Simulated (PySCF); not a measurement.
# Changing the system itself: AlB (triplet), part 2 of 3

PySCF 2.14.0; each run moves one setting of the base script, with the edits that it forces. Earlier steps stand in the parts before.

**5. Bond 2.512 Å**

Variant 3 changes bond length: 2.01 Å → 2.512 Å.

input.py

```python
from pyscf import gto, dft
from pyscf.geomopt.geometric_solver import optimize

mol = gto.M(
    atom='Al 0 0 0; B 0 0 2.512',
    basis='lanl2dz',
    ecp={'Al': 'lanl2dz'},
    charge=0,
    spin=2,
    symmetry=True,
    verbose=4,
)
mf = dft.ROKS(mol, xc='wb97x')
mf.kernel()
g = mf.nuc_grad_method()
g.grid_response = True
mol_eq = optimize(g.as_scanner(), maxsteps=30)
print('optimised geometry (angstrom)')
print(mol_eq.tostring('raw'))
print('orbital energies (hartree):', mf.mo_energy[..., max(0, mol.nelec[1]-3):mol.nelec[0]+3].round(4))
```

On the command line:

```sh
> OMP_NUM_THREADS=1 python input.py
```

Log:

```text
[lines on the frontier levels of each cycle are left out]
[... 11 set-up lines left out, the same as in an earlier log ...]
[INPUT]  2 B      0.000000000000   0.000000000000   2.512000000000 AA    0.000000000000   0.000000000000   4.746992024907 Bohr   0.0
[... 1 set-up line left out, the same as in an earlier log ...]
nuclear repulsion = 3.15989576584395
[... 1 set-up line left out, the same as in an earlier log ...]
symmetry origin: [0.        0.        1.3186089]
[... 41 set-up lines left out, the same as in an earlier log ...]
    8 free electrons in irreps A1 E1x E1y
[... 2 set-up lines left out, the same as in an earlier log ...]
init E= -25.8276447590061
cycle= 1 E= -26.5525290523335  delta_E= -0.725  |g|= 0.194  |ddm|= 1.53
cycle= 2 E= -26.5004467826696  delta_E= 0.0521  |g|= 0.307  |ddm|= 0.799
cycle= 3 E= -26.6020074152906  delta_E= -0.102  |g|= 0.0203  |ddm|= 0.474
cycle= 4 E= -26.6026900417206  delta_E= -0.000683  |g|= 0.026  |ddm|= 0.0713
cycle= 5 E= -26.6031891178503  delta_E= -0.000499  |g|= 0.0163  |ddm|= 0.0265
cycle= 6 E= -26.6035423091979  delta_E= -0.000353  |g|= 0.00194  |ddm|= 0.0441
cycle= 7 E= -26.6035486262904  delta_E= -6.32e-06  |g|= 0.000357  |ddm|= 0.00651
cycle= 8 E= -26.6035487815382  delta_E= -1.55e-07  |g|= 2.91e-05  |ddm|= 0.00112
cycle= 9 E= -26.6035487826495  delta_E= -1.11e-09  |g|= 6.16e-06  |ddm|= 9.1e-05
cycle= 10 E= -26.6035487826857  delta_E= -3.63e-11  |g|= 9.93e-07  |ddm|= 1.16e-05
Extra cycle  E= -26.6035487826861  delta_E= -4.05e-13  |g|= 6.7e-07  |ddm|= 2.41e-06
converged SCF energy = -26.6035487826861
Create scanner for <class 'pyscf.grad.roks.Gradients'>
Create scanner for <class 'pyscf.dft.rks_symm.SymAdaptedROKS'>
input.py

Current date and time:

#|     Arguments passed to driver run_optimizer():      |#
logIni                    <dir>
maxiter                   30
----------------------------------------------------------
Custom engine selected.
Bonds will be generated from interatomic distances less than 1.20 times sum of covalent radii
Creating artificial bond to isolated atom: 1-2
Creating artificial bond to isolated atom: 2-1
6 internal coordinates being used (instead of 6 Cartesians)
Internal coordinate system (atoms numbered from 1):
Distance 1-2
Translation-X 1-2
Translation-Y 1-2
Translation-Z 1-2
Rotation-A 1-2
Rotation-B 1-2
Rotation-C 1-2
> ===== Optimization Info: ====
> Job type: Energy minimization
> Maximum number of optimization cycles: 30
> Initial / maximum trust radius (Angstrom): 0.100 / 0.300
> Convergence Criteria:
> Will converge when all 5 criteria are reached:
>  |Delta-E| < 1.00e-06
>  RMS-Grad  < 3.00e-04
>  Max-Grad  < 4.50e-04
>  RMS-Disp  < 1.20e-03
>  Max-Disp  < 1.80e-03
> === End Optimization Info ===

Geometry optimization cycle 1
Cartesian coordinates (Angstrom)
 Atom        New coordinates             dX        dY        dZ
  Al   0.000000   0.000000   0.000000    0.000000  0.000000  0.000000
   B   0.000000   0.000000   2.512000    0.000000  0.000000  0.000000

WARN: Mole.unit (angstrom) is changed to Bohr

New geometry
   1 Al     0.000000000000   0.000000000000   0.000000000000 AA    0.000000000000   0.000000000000   0.000000000000 Bohr
   2 B      0.000000000000   0.000000000000   2.512000000000 AA    0.000000000000   0.000000000000   4.746992024907 Bohr

******** <class 'pyscf.scf.hf.SymAdaptedROKS_Scanner'> ********
method = SymAdaptedROKS_Scanner
initial guess = minao
damping factor = 0
level_shift factor = 0
DIIS = <class 'pyscf.scf.diis.CDIIS'>
diis_start_cycle = 1
diis_space = 8
diis_damp = 0
SCF conv_tol = 1e-09
SCF conv_tol_grad = None
SCF max_cycles = 50
direct_scf = True
direct_scf_tol = 1e-13
num. doubly occ = 3  num. singly occ = 2
XC library pyscf.dft.libxc version 7.0.0
    S. Lehtola, C. Steigemann, M. J.T. Oliveira, and M. A.L. Marques.,  SoftwareX 7, 1–5 (2018)
XC functionals = wb97x
    J.-D. Chai and M. Head-Gordon.,  J. Chem. Phys. 128, 084106 (2008)
radial grids:
    Treutler-Ahlrichs [JCP 102, 346 (1995); DOI:10.1063/1.469408] (M4) radial grids

becke partition: Becke, JCP 88, 2547 (1988); DOI:10.1063/1.454033
pruning grids: <function nwchem_prune>
grids dens level: 3
symmetrized grids: True
atomic radii adjust function: <function treutler_atomic_radii_adjust>
small_rho_cutoff = 0
Freeze 0 electrons in irreps []
    8 free electrons in irreps A1 E1x E1y
Set gradient conv threshold to 3.16228e-05
tot grids = 33232
init E= -26.6035487826861
cycle= 1 E= -26.6035487826859  delta_E= 2.42e-13  |g|= 1.14e-06  |ddm|= 3.09e-06
Extra cycle  E= -26.6035487826852  delta_E= 7.18e-13  |g|= 1.31e-06  |ddm|= 3.54e-06
converged SCF energy = -26.6035487826852

******** <class 'pyscf.grad.rhf.Gradients_Scanner'> for <class 'pyscf.scf.hf.SymAdaptedROKS_Scanner'> ********
unit = Eh/Bohr
grid_response = True
--------------- SymAdaptedROKS_Scanner gradients ---------------
         x                y                z
0 Al     0.0000000000     0.0000000000    -0.0303029186
1 B     0.0000000000     0.0000000000     0.0303029186
----------------------------------------------
cycle 1: E = -26.6035487827  dE = -26.6035  norm(grad) = 0.0428548
Step    0 : Gradient = 3.030e-02/3.030e-02 (rms/max) Energy = -26.6035487827
Hessian Eigenvalues: 5.00000e-02 5.00000e-02 5.00000e-02 ... 5.00000e-02 5.00000e-02 1.00000e-01

Geometry optimization cycle 2
Cartesian coordinates (Angstrom)
 Atom        New coordinates             dX        dY        dZ
  Al   0.000000   0.000000   0.080178    0.000000  0.000000  0.080178
   B   0.000000   0.000000   2.431822    0.000000  0.000000 -0.080178
New geometry
   1 Al     0.000000000000   0.000000000000   0.080178069651 AA    0.000000000000   0.000000000000   0.151514592837 Bohr
   2 B      0.000000000000   0.000000000000   2.431821930349 AA    0.000000000000   0.000000000000   4.595477432071 Bohr

******** <class 'pyscf.scf.hf.SymAdaptedROKS_Scanner'> ********
method = SymAdaptedROKS_Scanner
initial guess = minao
damping factor = 0
level_shift factor = 0
DIIS = <class 'pyscf.scf.diis.CDIIS'>
diis_start_cycle = 1
diis_space = 8
diis_damp = 0
SCF conv_tol = 1e-09
SCF conv_tol_grad = None
SCF max_cycles = 50
direct_scf = True
direct_scf_tol = 1e-13
num. doubly occ = 3  num. singly occ = 2
XC library pyscf.dft.libxc version 7.0.0
    S. Lehtola, C. Steigemann, M. J.T. Oliveira, and M. A.L. Marques.,  SoftwareX 7, 1–5 (2018)
XC functionals = wb97x
    J.-D. Chai and M. Head-Gordon.,  J. Chem. Phys. 128, 084106 (2008)
radial grids:
    Treutler-Ahlrichs [JCP 102, 346 (1995); DOI:10.1063/1.469408] (M4) radial grids

becke partition: Becke, JCP 88, 2547 (1988); DOI:10.1063/1.454033
pruning grids: <function nwchem_prune>
grids dens level: 3
symmetrized grids: True
atomic radii adjust function: <function treutler_atomic_radii_adjust>
small_rho_cutoff = 0
Freeze 0 electrons in irreps []
    8 free electrons in irreps A1 E1x E1y
Set gradient conv threshold to 3.16228e-05
tot grids = 33232
init E= -26.6329296303105
cycle= 1 E= -26.6118530616754  delta_E= 0.0211  |g|= 0.011  |ddm|= 0.0769
cycle= 2 E= -26.6119266033811  delta_E= -7.35e-05  |g|= 0.00805  |ddm|= 0.0229
cycle= 3 E= -26.6119717596032  delta_E= -4.52e-05  |g|= 0.00314  |ddm|= 0.0153
cycle= 4 E= -26.6119825715981  delta_E= -1.08e-05  |g|= 0.000669  |ddm|= 0.00586
cycle= 5 E= -26.6119830333728  delta_E= -4.62e-07  |g|= 0.000193  |ddm|= 0.00151
cycle= 6 E= -26.611983071687  delta_E= -3.83e-08  |g|= 0.000101  |ddm|= 0.000394
cycle= 7 E= -26.6119830858827  delta_E= -1.42e-08  |g|= 2.42e-05  |ddm|= 0.000257
cycle= 8 E= -26.6119830871652  delta_E= -1.28e-09  |g|= 2.91e-06  |ddm|= 0.000105
cycle= 9 E= -26.6119830871806  delta_E= -1.54e-11  |g|= 7.51e-08  |ddm|= 1.24e-05
Extra cycle  E= -26.6119830871806  delta_E= -1.42e-14  |g|= 3.02e-08  |ddm|= 1.73e-07
converged SCF energy = -26.6119830871806

******** <class 'pyscf.grad.rhf.Gradients_Scanner'> for <class 'pyscf.scf.hf.SymAdaptedROKS_Scanner'> ********
unit = Eh/Bohr
grid_response = True
--------------- SymAdaptedROKS_Scanner gradients ---------------
         x                y                z
0 Al     0.0000000000     0.0000000000    -0.0244897940
1 B     0.0000000000     0.0000000000     0.0244897940
----------------------------------------------
cycle 2: E = -26.6119830872  dE = -0.0084343  norm(grad) = 0.0346338
Step    1 : Displace = 8.018e-02/8.018e-02 (rms/max) Trust = 1.000e-01 (=) Grad = 2.449e-02/2.449e-02 (rms/max) E (change) = -26.6119830872 (-8.434e-03) Quality = 1.837
Hessian Eigenvalues: 1.91834e-02 5.00000e-02 5.00000e-02 ... 5.00000e-02 5.00000e-02 5.00000e-02

Geometry optimization cycle 3
Cartesian coordinates (Angstrom)
 Atom        New coordinates             dX        dY        dZ
  Al   0.000000   0.000000   0.221599    0.000000  0.000000  0.141421
   B   0.000000   0.000000   2.290401    0.000000  0.000000 -0.141421
New geometry
   1 Al     0.000000000000   0.000000000000   0.221599425893 AA    0.000000000000   0.000000000000   0.418762224298 Bohr
   2 B      0.000000000000   0.000000000000   2.290400574107 AA    0.000000000000   0.000000000000   4.328229800609 Bohr

******** <class 'pyscf.scf.hf.SymAdaptedROKS_Scanner'> ********
method = SymAdaptedROKS_Scanner
initial guess = minao
damping factor = 0
level_shift factor = 0
DIIS = <class 'pyscf.scf.diis.CDIIS'>
diis_start_cycle = 1
diis_space = 8
diis_damp = 0
SCF conv_tol = 1e-09
SCF conv_tol_grad = None
SCF max_cycles = 50
direct_scf = True
direct_scf_tol = 1e-13
num. doubly occ = 3  num. singly occ = 2
XC library pyscf.dft.libxc version 7.0.0
    S. Lehtola, C. Steigemann, M. J.T. Oliveira, and M. A.L. Marques.,  SoftwareX 7, 1–5 (2018)
XC functionals = wb97x
    J.-D. Chai and M. Head-Gordon.,  J. Chem. Phys. 128, 084106 (2008)
radial grids:
    Treutler-Ahlrichs [JCP 102, 346 (1995); DOI:10.1063/1.469408] (M4) radial grids

becke partition: Becke, JCP 88, 2547 (1988); DOI:10.1063/1.454033
[... 41 lines left out ...]
   2 B      0.000000000000   0.000000000000   2.326482381526 AA    0.000000000000   0.000000000000   4.396414534709 Bohr

******** <class 'pyscf.scf.hf.SymAdaptedROKS_Scanner'> ********
method = SymAdaptedROKS_Scanner
initial guess = minao
damping factor = 0
level_shift factor = 0
DIIS = <class 'pyscf.scf.diis.CDIIS'>
diis_start_cycle = 1
diis_space = 8
diis_damp = 0
SCF conv_tol = 1e-09
SCF conv_tol_grad = None
SCF max_cycles = 50
direct_scf = True
direct_scf_tol = 1e-13
num. doubly occ = 3  num. singly occ = 2
XC library pyscf.dft.libxc version 7.0.0
    S. Lehtola, C. Steigemann, M. J.T. Oliveira, and M. A.L. Marques.,  SoftwareX 7, 1–5 (2018)
XC functionals = wb97x
    J.-D. Chai and M. Head-Gordon.,  J. Chem. Phys. 128, 084106 (2008)
radial grids:
    Treutler-Ahlrichs [JCP 102, 346 (1995); DOI:10.1063/1.469408] (M4) radial grids

becke partition: Becke, JCP 88, 2547 (1988); DOI:10.1063/1.454033
pruning grids: <function nwchem_prune>
grids dens level: 3
symmetrized grids: True
atomic radii adjust function: <function treutler_atomic_radii_adjust>
small_rho_cutoff = 0
Freeze 0 electrons in irreps []
    8 free electrons in irreps A1 E1x E1y
Set gradient conv threshold to 3.16228e-05
tot grids = 33232
init E= -26.6054683287284
cycle= 1 E= -26.6183477014982  delta_E= -0.0129  |g|= 0.00582  |ddm|= 0.0404
cycle= 2 E= -26.6183756296836  delta_E= -2.79e-05  |g|= 0.0017  |ddm|= 0.00773
cycle= 3 E= -26.6183771575626  delta_E= -1.53e-06  |g|= 0.00145  |ddm|= 0.00461
cycle= 4 E= -26.6183788532682  delta_E= -1.7e-06  |g|= 0.000332  |ddm|= 0.00231
cycle= 5 E= -26.618379036099  delta_E= -1.83e-07  |g|= 0.000116  |ddm|= 0.00121
cycle= 6 E= -26.6183790589115  delta_E= -2.28e-08  |g|= 5.41e-05  |ddm|= 0.000371
cycle= 7 E= -26.6183790653741  delta_E= -6.46e-09  |g|= 2.13e-05  |ddm|= 0.000212
cycle= 8 E= -26.6183790660399  delta_E= -6.66e-10  |g|= 7.77e-07  |ddm|= 8.01e-05
Extra cycle  E= -26.6183790660404  delta_E= -5.26e-13  |g|= 2.81e-07  |ddm|= 2.21e-06
converged SCF energy = -26.6183790660404

******** <class 'pyscf.grad.rhf.Gradients_Scanner'> for <class 'pyscf.scf.hf.SymAdaptedROKS_Scanner'> ********
unit = Eh/Bohr
grid_response = True
--------------- SymAdaptedROKS_Scanner gradients ---------------
         x                y                z
0 Al     0.0000000000     0.0000000000    -0.0042653037
1 B     0.0000000000     0.0000000000     0.0042653037
----------------------------------------------
cycle 4: E = -26.618379066  dE = -0.000238443  norm(grad) = 0.00603205
Step    3 : Displace = 3.608e-02/3.608e-02 (rms/max) Trust = 1.414e-01 (=) Grad = 4.265e-03/4.265e-03 (rms/max) E (change) = -26.6183790660 (-2.384e-04) Quality = 0.417
Hessian Eigenvalues: 5.00000e-02 5.00000e-02 5.00000e-02 ... 5.00000e-02 5.00000e-02 9.27903e-02

Geometry optimization cycle 5
Cartesian coordinates (Angstrom)
 Atom        New coordinates             dX        dY        dZ
  Al  -0.000000   0.000000   0.197680   -0.000000  0.000000  0.012162
   B  -0.000000   0.000000   2.314320   -0.000000  0.000000 -0.012162
New geometry
   1 Al     0.000000000000   0.000000000000   0.197680002292 AA    0.000000000000   0.000000000000   0.373561064636 Bohr
   2 B      0.000000000000   0.000000000000   2.314319997708 AA    0.000000000000   0.000000000000   4.373430960272 Bohr

******** <class 'pyscf.scf.hf.SymAdaptedROKS_Scanner'> ********
method = SymAdaptedROKS_Scanner
initial guess = minao
damping factor = 0
level_shift factor = 0
DIIS = <class 'pyscf.scf.diis.CDIIS'>
diis_start_cycle = 1
diis_space = 8
diis_damp = 0
SCF conv_tol = 1e-09
SCF conv_tol_grad = None
SCF max_cycles = 50
direct_scf = True
direct_scf_tol = 1e-13
num. doubly occ = 3  num. singly occ = 2
XC library pyscf.dft.libxc version 7.0.0
    S. Lehtola, C. Steigemann, M. J.T. Oliveira, and M. A.L. Marques.,  SoftwareX 7, 1–5 (2018)
XC functionals = wb97x
    J.-D. Chai and M. Head-Gordon.,  J. Chem. Phys. 128, 084106 (2008)
radial grids:
    Treutler-Ahlrichs [JCP 102, 346 (1995); DOI:10.1063/1.469408] (M4) radial grids

becke partition: Becke, JCP 88, 2547 (1988); DOI:10.1063/1.454033
pruning grids: <function nwchem_prune>
grids dens level: 3
symmetrized grids: True
atomic radii adjust function: <function treutler_atomic_radii_adjust>
small_rho_cutoff = 0
Freeze 0 electrons in irreps []
    8 free electrons in irreps A1 E1x E1y
Set gradient conv threshold to 3.16228e-05
tot grids = 33232
init E= -26.6227678089727
cycle= 1 E= -26.6184847235604  delta_E= 0.00428  |g|= 0.00195  |ddm|= 0.0135
cycle= 2 E= -26.6184877701861  delta_E= -3.05e-06  |g|= 0.000685  |ddm|= 0.00273
cycle= 3 E= -26.6184879372425  delta_E= -1.67e-07  |g|= 0.000621  |ddm|= 0.00185
cycle= 4 E= -26.6184882557718  delta_E= -3.19e-07  |g|= 9.47e-05  |ddm|= 0.000913
cycle= 5 E= -26.6184882726678  delta_E= -1.69e-08  |g|= 3.59e-05  |ddm|= 0.000397
cycle= 6 E= -26.618488275019  delta_E= -2.35e-09  |g|= 1.72e-05  |ddm|= 0.000124
cycle= 7 E= -26.6184882756863  delta_E= -6.67e-10  |g|= 6.96e-06  |ddm|= 6.84e-05
Extra cycle  E= -26.6184882757106  delta_E= -2.43e-11  |g|= 4.71e-06  |ddm|= 1.59e-05
converged SCF energy = -26.6184882757106

******** <class 'pyscf.grad.rhf.Gradients_Scanner'> for <class 'pyscf.scf.hf.SymAdaptedROKS_Scanner'> ********
unit = Eh/Bohr
grid_response = True
--------------- SymAdaptedROKS_Scanner gradients ---------------
         x                y                z
0 Al     0.0000000000     0.0000000000    -0.0004090585
1 B     0.0000000000     0.0000000000     0.0004090585
----------------------------------------------
cycle 5: E = -26.6184882757  dE = -0.00010921  norm(grad) = 0.000578496
Step    4 : Displace = 1.216e-02/1.216e-02 (rms/max) Trust = 1.414e-01 (=) Grad = 4.091e-04/4.091e-04 (rms/max) E (change) = -26.6184882757 (-1.092e-04) Quality = 1.114
Hessian Eigenvalues: 5.00000e-02 5.00000e-02 5.00000e-02 ... 5.00000e-02 5.00000e-02 8.38913e-02

Geometry optimization cycle 6
Cartesian coordinates (Angstrom)
 Atom        New coordinates             dX        dY        dZ
  Al  -0.000000   0.000000   0.198970   -0.000000  0.000000  0.001290
   B  -0.000000   0.000000   2.313030   -0.000000  0.000000 -0.001290
New geometry
   1 Al     0.000000000000   0.000000000000   0.198970150226 AA    0.000000000000   0.000000000000   0.375999090891 Bohr
   2 B      0.000000000000   0.000000000000   2.313029849774 AA    0.000000000000   0.000000000000   4.370992934017 Bohr

******** <class 'pyscf.scf.hf.SymAdaptedROKS_Scanner'> ********
method = SymAdaptedROKS_Scanner
initial guess = minao
damping factor = 0
level_shift factor = 0
DIIS = <class 'pyscf.scf.diis.CDIIS'>
diis_start_cycle = 1
diis_space = 8
diis_damp = 0
SCF conv_tol = 1e-09
SCF conv_tol_grad = None
SCF max_cycles = 50
direct_scf = True
direct_scf_tol = 1e-13
num. doubly occ = 3  num. singly occ = 2
XC library pyscf.dft.libxc version 7.0.0
    S. Lehtola, C. Steigemann, M. J.T. Oliveira, and M. A.L. Marques.,  SoftwareX 7, 1–5 (2018)
XC functionals = wb97x
    J.-D. Chai and M. Head-Gordon.,  J. Chem. Phys. 128, 084106 (2008)
radial grids:
    Treutler-Ahlrichs [JCP 102, 346 (1995); DOI:10.1063/1.469408] (M4) radial grids

becke partition: Becke, JCP 88, 2547 (1988); DOI:10.1063/1.454033
pruning grids: <function nwchem_prune>
grids dens level: 3
symmetrized grids: True
atomic radii adjust function: <function treutler_atomic_radii_adjust>
small_rho_cutoff = 0
Freeze 0 electrons in irreps []
    8 free electrons in irreps A1 E1x E1y
Set gradient conv threshold to 3.16228e-05
tot grids = 33232
init E= -26.6189483255777
cycle= 1 E= -26.6184892043271  delta_E= 0.000459  |g|= 0.000209  |ddm|= 0.00144
cycle= 2 E= -26.618489239162  delta_E= -3.48e-08  |g|= 7.36e-05  |ddm|= 0.000293
cycle= 3 E= -26.6184892411479  delta_E= -1.99e-09  |g|= 6.75e-05  |ddm|= 0.000201
cycle= 4 E= -26.6184892448883  delta_E= -3.74e-09  |g|= 9.99e-06  |ddm|= 9.76e-05
cycle= 5 E= -26.6184892450972  delta_E= -2.09e-10  |g|= 4.38e-06  |ddm|= 4.39e-05
Extra cycle  E= -26.6184892451189  delta_E= -2.17e-11  |g|= 2.63e-06  |ddm|= 1.14e-05
converged SCF energy = -26.6184892451189

******** <class 'pyscf.grad.rhf.Gradients_Scanner'> for <class 'pyscf.scf.hf.SymAdaptedROKS_Scanner'> ********
unit = Eh/Bohr
grid_response = True
--------------- SymAdaptedROKS_Scanner gradients ---------------
         x                y                z
0 Al     0.0000000000     0.0000000000     0.0000241898
1 B     0.0000000000     0.0000000000    -0.0000241898
----------------------------------------------
cycle 6: E = -26.6184892451  dE = -9.69408e-07  norm(grad) = 3.42095e-05
Step    5 : Displace = 1.290e-03/1.290e-03 (rms/max) Trust = 2.000e-01 (+) Grad = 2.419e-05/2.419e-05 (rms/max) E (change) = -26.6184892451 (-9.694e-07) Quality = 0.972
Hessian Eigenvalues: 5.00000e-02 5.00000e-02 5.00000e-02 ... 5.00000e-02 5.00000e-02 8.88523e-02

Geometry optimization cycle 7
Cartesian coordinates (Angstrom)
 Atom        New coordinates             dX        dY        dZ
  Al  -0.000000   0.000000   0.198898   -0.000000  0.000000 -0.000072
   B  -0.000000   0.000000   2.313102   -0.000000  0.000000  0.000072
New geometry
   1 Al     0.000000000000   0.000000000000   0.198898116703 AA    0.000000000000   0.000000000000   0.375862967261 Bohr
   2 B      0.000000000000   0.000000000000   2.313101883297 AA    0.000000000000   0.000000000000   4.371129057646 Bohr

******** <class 'pyscf.scf.hf.SymAdaptedROKS_Scanner'> ********
method = SymAdaptedROKS_Scanner
initial guess = minao
damping factor = 0
level_shift factor = 0
DIIS = <class 'pyscf.scf.diis.CDIIS'>
diis_start_cycle = 1
diis_space = 8
diis_damp = 0
SCF conv_tol = 1e-09
SCF conv_tol_grad = None
SCF max_cycles = 50
direct_scf = True
direct_scf_tol = 1e-13
num. doubly occ = 3  num. singly occ = 2
XC library pyscf.dft.libxc version 7.0.0
    S. Lehtola, C. Steigemann, M. J.T. Oliveira, and M. A.L. Marques.,  SoftwareX 7, 1–5 (2018)
XC functionals = wb97x
    J.-D. Chai and M. Head-Gordon.,  J. Chem. Phys. 128, 084106 (2008)
radial grids:
    Treutler-Ahlrichs [JCP 102, 346 (1995); DOI:10.1063/1.469408] (M4) radial grids

becke partition: Becke, JCP 88, 2547 (1988); DOI:10.1063/1.454033
pruning grids: <function nwchem_prune>
grids dens level: 3
symmetrized grids: True
atomic radii adjust function: <function treutler_atomic_radii_adjust>
small_rho_cutoff = 0
Freeze 0 electrons in irreps []
    8 free electrons in irreps A1 E1x E1y
Set gradient conv threshold to 3.16228e-05
tot grids = 33232
init E= -26.6184635899478
cycle= 1 E= -26.6184892465962  delta_E= -2.57e-05  |g|= 1.17e-05  |ddm|= 8.34e-05
cycle= 2 E= -26.6184892467032  delta_E= -1.07e-10  |g|= 3e-06  |ddm|= 1.59e-05
Extra cycle  E= -26.6184892467093  delta_E= -6.14e-12  |g|= 2.39e-06  |ddm|= 7.22e-06
converged SCF energy = -26.6184892467093

******** <class 'pyscf.grad.rhf.Gradients_Scanner'> for <class 'pyscf.scf.hf.SymAdaptedROKS_Scanner'> ********
unit = Eh/Bohr
grid_response = True
--------------- SymAdaptedROKS_Scanner gradients ---------------
         x                y                z
0 Al     0.0000000000     0.0000000000     0.0000001123
1 B     0.0000000000     0.0000000000    -0.0000001123
----------------------------------------------
cycle 7: E = -26.6184892467  dE = -1.59043e-09  norm(grad) = 1.58759e-07
Step    6 : Displace = 7.203e-05/7.203e-05 (rms/max) Trust = 2.828e-01 (+) Grad = 1.123e-07/1.123e-07 (rms/max) E (change) = -26.6184892467 (-1.590e-09) Quality = 0.483
Hessian Eigenvalues: 5.00000e-02 5.00000e-02 5.00000e-02 ... 5.00000e-02 5.00000e-02 8.88523e-02
Converged! =D

    #| If this code has benefited your research, please support us by citing: |#
    #| Wang, L.-P.; Song, C.C. (2016) "Geometry optimization made simple with |#
    #| translation and rotation coordinates", J. Chem, Phys. 144, 214108.     |#
    #|                                     |#
optimised geometry (angstrom)
Al          0.00000000        0.00000000        0.19889812
B           0.00000000        0.00000000        2.31310188
orbital energies (hartree): [-6.9158 -0.5164 -0.3783 -0.1255 -0.1255 -0.0452  0.0158  0.0158]
```

Run time: 4.9 s. Hardware: 1 thread of AMD EPYC 9R45, shared host.

Result: at the starting geometry E(SCF) = -26.603549 Eh (+0.3522 eV from the base), 10 cycles, optimised bond 2.114 Å in 7 steps; the optimisation lowers the energy by 0.407 eV.

The steps of the relaxation:

| step | energy from step 1 (hartree) |
| --- | --- |
| 1 | 0.000000 |
| 2 | -0.008434 |
| 3 | -0.014592 |
| 4 | -0.014830 |
| 5 | -0.014939 |
| 6 | -0.014940 |
| 7 | -0.014940 |

The bond:

| bond | before (Å) | after (Å) | change (Å) |
| --- | --- | --- | --- |
| Al1–B2 | 2.512 | 2.114 | -0.398 |

(Part 2 of 3 ends here.)
